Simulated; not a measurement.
**CH4Si (singlet): one geometry, many settings at scale of all distances = 0.892**

Aim: run CH4Si (singlet) at one geometry under a spread of methods and options, and see what each costs and gives.

The runs use an electronic-structure code, Gaussian basis; the settings change from run to run.

21 further runs of the same task are left out: 1 for a mislabelled method, 18 that didn't finish, 2 set aside as unsound or not needed.

## Step 1: What is computed

The geometry derives from a PBE0/def2-TZVP stationary point (not a proven minimum). All distances are scaled together.

6 atoms, charge 0, spin multiplicity 1.

Atoms are counted from 1 here; the program's logs count them from 0.

Bond lengths: Si1–C2 1.515 Å, Si1–H3 1.319 Å, Si1–H4 1.319 Å, C2–H5 0.967 Å, C2–H6 0.967 Å. Angles: C2–Si1–H3 122.7°, C2–Si1–H4 122.7°, H3–Si1–H4 114.7°, Si1–C2–H5 122.2°, Si1–C2–H6 122.2°, H5–C2–H6 115.7°.

Geometry (Å):

```tsv
atom	x (Å)	y (Å)	z (Å)
Si1	0.0000	0.0000	0.4727
C2	0.0000	0.0000	-1.0427
H3	0.0000	1.1101	1.1842
H4	0.0000	-1.1101	1.1842
H5	0.0000	0.8184	-1.5573
H6	0.0000	-0.8184	-1.5573
```

## Step 2: MRCISD+Q(4,2)/STO-3G

File in.yaml:

```yaml
crystal:
  periodic: [false, false, false]
  atoms:
    - {symbol: Si, position_ang: [0.000000, 0.000000, 0.472661]}
    - {symbol: C, position_ang: [0.000000, 0.000000, -1.042651]}
    - {symbol: H, position_ang: [0.000000, 1.110055, 1.184244]}
    - {symbol: H, position_ang: [0.000000, -1.110055, 1.184244]}
    - {symbol: H, position_ang: [0.000000, 0.818383, -1.557262]}
    - {symbol: H, position_ang: [0.000000, -0.818383, -1.557262]}
basis:
  gaussian: {orbitals: STO-3G}
correlation: {method: fic_mrcisd_q, electrons: valence, active_space: {window: {electrons: 4, orbitals: 2}}}
```

The run is started by

```console
$ dft run in.yaml --threads 1 --pin off --events-out ev --progress --plain --max-ram 2393MiB
```

The program printed, shortened:

```text
Functional definition: HF
  name "HF"
  cite "Fock, Z. Phys. 61, 126 (1930) doi:10.1007/BF01340294"
  parent pbe
[...]
213 factors; integrals over basis functions are off by at most 2.4e-5 eV
[...]
mean field -8848.35804038 eV, -325.1711603515 hartree, gradient 9.4e-6 eV, S^2 0.000000; 0 other end points of the search recorded, 0 dependent functions left out; unrestricted orbitals would lower it
reference -8848.35804038 eV, -325.1711603515 hartree; 12, 12 occupied and 6, 6 virtual orbitals, 213 factors
state -8848.35804038 eV, -325.1711603515 hartree
contracted CI cycle   1: correlation 0.00000000 eV, 0.0000000000 hartree, residual 1.25e1 eV
contracted CI cycle   2: correlation -2.96192383 eV, -0.1088486932 hartree, residual 2.81e0 eV
contracted CI cycle   3: correlation -3.17282835 eV, -0.1165992913 hartree, residual 9.51e-1 eV
contracted CI cycle   4: correlation -3.19982070 eV, -0.1175912420 hartree, residual 3.63e-1 eV
contracted CI cycle   5: correlation -3.20286375 eV, -0.1177030719 hartree, residual 8.71e-2 eV
contracted CI cycle   6: correlation -3.20301770 eV, -0.1177087295 hartree, residual 2.45e-2 eV
contracted CI cycle   7: correlation -3.20302941 eV, -0.1177091598 hartree, residual 6.41e-3 eV
contracted CI cycle   8: correlation -3.20303019 eV, -0.1177091885 hartree, residual 1.50e-3 eV
state -8848.35804038 eV, -325.1711603515 hartree; corrected -8851.83102999 eV, -325.2987903654 hartree
WARN: 2 active orbitals are nearly empty or full. The corrections depend on them more than the energy does, and are more stable in an active space without them
Total energy: -8851.83102999 eV, -325.2987903654 hartree
```

Wall time 0.33 s (1 thread of Arm Neoverse V1, shared host).

From the report: 1 determinant; active occupations 2.00, 2.00. 

## Step 3: BCCD(T) on RHF/cc-pVDZ

in.yaml: that of step 2 with these lines changed.

```diff
@@ -10,3 +10,4 @@
 basis:
-  gaussian: {orbitals: STO-3G}
-correlation: {method: fic_mrcisd_q, electrons: valence, active_space: {window: {electrons: 4, orbitals: 2}}}
+  gaussian: {orbitals: cc-pVDZ}
+magnetization: {spin_polarized: false}
+correlation: {method: bccd_t, electrons: all}
```

The command is unchanged.

The program printed, shortened:

```text
Functional definition: HF
  name "HF"
  cite "Fock, Z. Phys. 61, 126 (1930) doi:10.1007/BF01340294"
  parent pbe
[...]
486 factors; integrals over basis functions are off by at most 7.7e-4 eV
[...]
mean field -8951.93262680 eV, -328.9774561971 hartree, gradient 2.8e-6 eV, S^2 0.000000; 0 other end points of the search recorded, 0 dependent functions left out
reference -8951.93262680 eV, -328.9774561971 hartree; 12, 12 occupied and 40, 40 virtual orbitals, 486 factors
second order -6.67681801 eV of doubles, -0.00000000 eV of singles
cycle   1  -7.28747301 eV  change   -6.1e-1 eV  update   6.2e-2
[...]
cycle   8  -7.53450443 eV  change   -2.7e-6 eV  update   2.7e-5
perturbative correction -0.22770423 eV, -0.0083679762 hartree
Total energy: -8959.69483547 eV, -329.2627121042 hartree
```

It took 1.2 s on 1 thread of Arm Neoverse V1, shared host.

From the report: correlation -7.7622 eV; largest double amplitude 0.11.

## Step 4: MRCISD+Q(2,3)/STO-3G

in.yaml: that of step 3 with these lines changed.

```diff
@@ -10,4 +10,4 @@
 basis:
-  gaussian: {orbitals: cc-pVDZ}
-magnetization: {spin_polarized: false}
-correlation: {method: bccd_t, electrons: all}
+  gaussian: {orbitals: STO-3G}
+correlation: {method: fic_mrcisd_q, electrons: outside_noble_gas, active_space: {window: {electrons: 2, orbitals: 3}, states: [{multiplicity: 1, weights: [1, 1]}, {multiplicity: 3, weights: [1]}], root: 1}}
+accuracy: high
```

Same command.

The program printed:

```text
Functional definition: HF
  name "HF"
  cite "Fock, Z. Phys. 61, 126 (1930) doi:10.1007/BF01340294"
  parent pbe
  exchange = exact_x
  correlation = 0
315 factors; integrals over basis functions are off by at most 1.3e-8 eV
mean field evaluation 1: about -8847.6761 eV, gradient 1.3e1 eV
mean field evaluation 2: about -8847.7023 eV, gradient 1.3e1 eV
mean field evaluation 4: about -8848.3524 eV, gradient 9.3e-1 eV
mean field evaluation 8: about -8848.3582 eV, gradient 6.8e-7 eV
mean field -8848.35816881 eV, -325.1711650711 hartree, gradient 3.0e-8 eV, S^2 0.000000; 0 other end points of the search recorded, 0 dependent functions left out; unrestricted orbitals would lower it
reference -8848.35816881 eV, -325.1711650711 hartree; 12, 12 occupied and 6, 6 virtual orbitals, 315 factors
state -8849.22544467 eV, -325.2030368713 hartree
state -8837.74593821 eV, -324.7811727899 hartree
contracted CI cycle   1: correlation 0.00000000 eV, 0.0000000000 hartree, residual 1.14e1 eV
contracted CI cycle   2: correlation -2.35790132 eV, -0.0866512754 hartree, residual 2.12e0 eV
contracted CI cycle   3: correlation -2.44418894 eV, -0.0898222868 hartree, residual 3.69e-1 eV
contracted CI cycle   4: correlation -2.44659411 eV, -0.0899106751 hartree, residual 8.40e-2 eV
contracted CI cycle   5: correlation -2.44672562 eV, -0.0899155081 hartree, residual 1.80e-2 eV
contracted CI cycle   6: correlation -2.44673171 eV, -0.0899157318 hartree, residual 4.34e-3 eV
contracted CI cycle   7: correlation -2.44673207 eV, -0.0899157450 hartree, residual 1.14e-3 eV
contracted CI cycle   8: correlation -2.44673209 eV, -0.0899157460 hartree, residual 2.65e-4 eV
contracted CI cycle   9: correlation -2.44673210 eV, -0.0899157460 hartree, residual 5.91e-5 eV
contracted CI cycle  10: correlation -2.44673210 eV, -0.0899157460 hartree, residual 1.37e-5 eV
contracted CI cycle  11: correlation -2.44673210 eV, -0.0899157460 hartree, residual 3.68e-6 eV
state -8849.22544467 eV, -325.2030368713 hartree; corrected -8851.79455826 eV, -325.2974500541 hartree
contracted CI cycle   1: correlation 0.00000000 eV, 0.0000000000 hartree, residual 1.22e1 eV
contracted CI cycle   2: correlation -2.98704911 eV, -0.1097720300 hartree, residual 2.79e0 eV
contracted CI cycle   3: correlation -3.15371893 eV, -0.1158970328 hartree, residual 6.98e-1 eV
contracted CI cycle   4: correlation -3.16562276 eV, -0.1163344907 hartree, residual 2.74e-1 eV
contracted CI cycle   5: correlation -3.16770683 eV, -0.1164110787 hartree, residual 9.39e-2 eV
contracted CI cycle   6: correlation -3.16790070 eV, -0.1164182035 hartree, residual 3.08e-2 eV
contracted CI cycle   7: correlation -3.16792320 eV, -0.1164190302 hartree, residual 1.02e-2 eV
contracted CI cycle   8: correlation -3.16792603 eV, -0.1164191342 hartree, residual 4.00e-3 eV
contracted CI cycle   9: correlation -3.16792646 eV, -0.1164191502 hartree, residual 1.32e-3 eV
contracted CI cycle  10: correlation -3.16792651 eV, -0.1164191519 hartree, residual 4.01e-4 eV
contracted CI cycle  11: correlation -3.16792651 eV, -0.1164191521 hartree, residual 1.19e-4 eV
contracted CI cycle  12: correlation -3.16792651 eV, -0.1164191521 hartree, residual 3.20e-5 eV
contracted CI cycle  13: correlation -3.16792651 eV, -0.1164191521 hartree, residual 8.76e-6 eV
contracted CI cycle  14: correlation -3.16792651 eV, -0.1164191521 hartree, residual 2.47e-6 eV
state -8837.74593821 eV, -324.7811727899 hartree; corrected -8841.19285210 eV, -324.9078445390 hartree
state -8844.53337714 eV, -325.0306065699 hartree
contracted CI cycle   1: correlation 0.00000000 eV, 0.0000000000 hartree, residual 1.07e1 eV
contracted CI cycle   2: correlation -2.23239945 eV, -0.0820391666 hartree, residual 1.78e0 eV
contracted CI cycle   3: correlation -2.30366835 eV, -0.0846582506 hartree, residual 3.08e-1 eV
contracted CI cycle   4: correlation -2.30585401 eV, -0.0847385720 hartree, residual 8.04e-2 eV
contracted CI cycle   5: correlation -2.30599776 eV, -0.0847438547 hartree, residual 2.08e-2 eV
contracted CI cycle   6: correlation -2.30600646 eV, -0.0847441745 hartree, residual 5.04e-3 eV
contracted CI cycle   7: correlation -2.30600696 eV, -0.0847441926 hartree, residual 1.19e-3 eV
contracted CI cycle   8: correlation -2.30600699 eV, -0.0847441937 hartree, residual 3.14e-4 eV
contracted CI cycle   9: correlation -2.30600699 eV, -0.0847441937 hartree, residual 8.84e-5 eV
contracted CI cycle  10: correlation -2.30600699 eV, -0.0847441937 hartree, residual 2.35e-5 eV
contracted CI cycle  11: correlation -2.30600699 eV, -0.0847441937 hartree, residual 5.91e-6 eV
contracted CI cycle  12: correlation -2.30600699 eV, -0.0847441937 hartree, residual 1.42e-6 eV
state -8844.53337714 eV, -325.0306065699 hartree; corrected -8846.96505300 eV, -325.1199690095 hartree
state -8849.21962796 eV, -325.2028231109 hartree
state -8837.67293338 eV, -324.7784899119 hartree
contracted CI cycle   1: correlation 0.00000000 eV, 0.0000000000 hartree, residual 1.14e1 eV
contracted CI cycle   2: correlation -2.34886690 eV, -0.0863192664 hartree, residual 2.27e0 eV
contracted CI cycle   3: correlation -2.45021309 eV, -0.0900436702 hartree, residual 3.93e-1 eV
contracted CI cycle   4: correlation -2.45298815 eV, -0.0901456519 hartree, residual 8.73e-2 eV
contracted CI cycle   5: correlation -2.45313338 eV, -0.0901509888 hartree, residual 1.73e-2 eV
contracted CI cycle   6: correlation -2.45313948 eV, -0.0901512133 hartree, residual 4.32e-3 eV
contracted CI cycle   7: correlation -2.45313983 eV, -0.0901512261 hartree, residual 1.19e-3 eV
contracted CI cycle   8: correlation -2.45313986 eV, -0.0901512271 hartree, residual 2.70e-4 eV
contracted CI cycle   9: correlation -2.45313986 eV, -0.0901512271 hartree, residual 6.31e-5 eV
contracted CI cycle  10: correlation -2.45313986 eV, -0.0901512271 hartree, residual 1.58e-5 eV
contracted CI cycle  11: correlation -2.45313986 eV, -0.0901512271 hartree, residual 4.06e-6 eV
state -8849.21962796 eV, -325.2028231109 hartree; corrected -8851.79598033 eV, -325.2975023144 hartree
contracted CI cycle   1: correlation 0.00000000 eV, 0.0000000000 hartree, residual 1.23e1 eV
contracted CI cycle   2: correlation -3.03599807 eV, -0.1115708711 hartree, residual 3.09e0 eV
contracted CI cycle   3: correlation -3.23527491 eV, -0.1188941600 hartree, residual 7.34e-1 eV
contracted CI cycle   4: correlation -3.24748898 eV, -0.1193430188 hartree, residual 2.74e-1 eV
contracted CI cycle   5: correlation -3.24951283 eV, -0.1194173938 hartree, residual 8.68e-2 eV
contracted CI cycle   6: correlation -3.24968998 eV, -0.1194239040 hartree, residual 2.63e-2 eV
contracted CI cycle   7: correlation -3.24970685 eV, -0.1194245240 hartree, residual 9.66e-3 eV
contracted CI cycle   8: correlation -3.24970929 eV, -0.1194246135 hartree, residual 3.63e-3 eV
contracted CI cycle   9: correlation -3.24970959 eV, -0.1194246245 hartree, residual 1.19e-3 eV
contracted CI cycle  10: correlation -3.24970962 eV, -0.1194246257 hartree, residual 3.67e-4 eV
contracted CI cycle  11: correlation -3.24970962 eV, -0.1194246259 hartree, residual 1.21e-4 eV
contracted CI cycle  12: correlation -3.24970962 eV, -0.1194246259 hartree, residual 3.55e-5 eV
contracted CI cycle  13: correlation -3.24970962 eV, -0.1194246259 hartree, residual 9.57e-6 eV
contracted CI cycle  14: correlation -3.24970962 eV, -0.1194246259 hartree, residual 2.71e-6 eV
contracted CI cycle  15: correlation -3.24970962 eV, -0.1194246259 hartree, residual 7.76e-7 eV
state -8837.67293338 eV, -324.7784899119 hartree; corrected -8841.21764691 eV, -324.9087557314 hartree
state -8844.53965188 eV, -325.0308371625 hartree
contracted CI cycle   1: correlation 0.00000000 eV, 0.0000000000 hartree, residual 1.07e1 eV
contracted CI cycle   2: correlation -2.22376724 eV, -0.0817219388 hartree, residual 1.83e0 eV
contracted CI cycle   3: correlation -2.29829104 eV, -0.0844606379 hartree, residual 2.97e-1 eV
contracted CI cycle   4: correlation -2.30016056 eV, -0.0845293415 hartree, residual 6.64e-2 eV
contracted CI cycle   5: correlation -2.30025494 eV, -0.0845328099 hartree, residual 1.48e-2 eV
contracted CI cycle   6: correlation -2.30025996 eV, -0.0845329943 hartree, residual 3.64e-3 eV
contracted CI cycle   7: correlation -2.30026027 eV, -0.0845330057 hartree, residual 9.79e-4 eV
contracted CI cycle   8: correlation -2.30026029 eV, -0.0845330064 hartree, residual 2.45e-4 eV
contracted CI cycle   9: correlation -2.30026029 eV, -0.0845330064 hartree, residual 6.70e-5 eV
contracted CI cycle  10: correlation -2.30026029 eV, -0.0845330064 hartree, residual 1.67e-5 eV
contracted CI cycle  11: correlation -2.30026029 eV, -0.0845330064 hartree, residual 4.50e-6 eV
state -8844.53965188 eV, -325.0308371625 hartree; corrected -8846.96495099 eV, -325.1199652608 hartree
state -8849.21962796 eV, -325.2028231109 hartree; corrected -8851.79598033 eV, -325.2975023144 hartree
state -8837.67293338 eV, -324.7784899119 hartree; corrected -8841.21764691 eV, -324.9087557314 hartree
state -8844.53965188 eV, -325.0308371625 hartree; corrected -8846.96495099 eV, -325.1199652608 hartree
WARN: the results are in doubt because another end's mean lies 0.024 eV lower, and its corrected mean 0.009 eV higher
Total energy: -8841.21764691 eV, -324.9087557314 hartree
In doubt: another end's mean lies 0.024 eV lower, and its corrected mean 0.009 eV higher
```

Wall time 0.93 s (1 thread of Arm Neoverse V1, shared host).

From the report: 5 determinants; active occupations (of the averaged states) 1.32, 0.68, 0.00. Mind the lines of doubt at the end of the log.

(Continued in part 2 of 2.)
